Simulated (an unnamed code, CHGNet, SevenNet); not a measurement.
**Zinc-blende AlSb, enthalpy of formation**

Reference value: -0.260 ± 0.005 eV/atom (measured, 298 K, copied from a table, unchecked, not corrected to a static lattice; as tabulated in Wang et al. (2021), doi:10.1038/s41598-021-94550-5).

```
level (code)              value (eV/atom)
------------------------  ---------------
CHGNet-r²SCAN (CHGNet)                ___
SevenNet-0 (SevenNet)                 ___
SevenNet-l3i5 (SevenNet)           -0.177
LDA (unnamed code)                       -0.151
PBE (unnamed code)                       -0.175
PBEsol (unnamed code)                    -0.121
r²SCAN (unnamed code)                       ___
HSE06 (unnamed code)                     -0.290
PBE0 (unnamed code)                      -0.311
```

### Question
Complete the blanks.

### Answer

- CHGNet-r²SCAN (CHGNet), value (eV/atom): -0.246
- SevenNet-0 (SevenNet), value (eV/atom): -0.185
- r²SCAN (unnamed code), value (eV/atom): -0.271

Differences against the reference: CHGNet-r²SCAN +0.014 eV/atom, SevenNet-0 +0.075 eV/atom, SevenNet-l3i5 +0.083 eV/atom, LDA +0.109 eV/atom, PBE +0.085 eV/atom, PBEsol +0.139 eV/atom, r²SCAN -0.011 eV/atom, HSE06 -0.030 eV/atom, PBE0 -0.051 eV/atom.

Nearest, and too close to rank with a margin of 0.050 eV/atom (twice that across the reference) picked here for doubts on the reference and the settings, and for temperature and zero-point motion: r²SCAN (-0.011 eV/atom), CHGNet-r²SCAN (+0.014 eV/atom), HSE06 (-0.030 eV/atom), PBE0 (-0.051 eV/atom), SevenNet-0 (+0.075 eV/atom), SevenNet-l3i5 (+0.083 eV/atom), PBE (+0.085 eV/atom), LDA (+0.109 eV/atom). Farthest off: PBEsol (+0.139 eV/atom). Within 0.1 eV/atom: CHGNet-r²SCAN, SevenNet-0, SevenNet-l3i5, PBE, r²SCAN, HSE06, PBE0. The lowest first-principles rung that does so: DFT without exact exchange (PBE, r²SCAN).

The reference has no zero-point or thermal correction, while the calculations are for a static lattice, so the differences are not the levels' errors alone.  Density-functional levels without +SOC have no spin–orbit coupling, which shifts binding energies of heavy elements. PBE: an element that serves as reference relaxed to a cell well above its measured volume. Each level is taken at its own relaxed cell. Cutoffs and k meshes differ between the levels. The unnamed code's density-functional and Hartree–Fock values are scalar-relativistic unless marked +SOC, with PAW data made under PBE.

Machine-learned potentials (CHGNet-r²SCAN, SevenNet-0, SevenNet-l3i5) are trained on DFT data, which may include these solids.

Differences are worked out from the printed values.
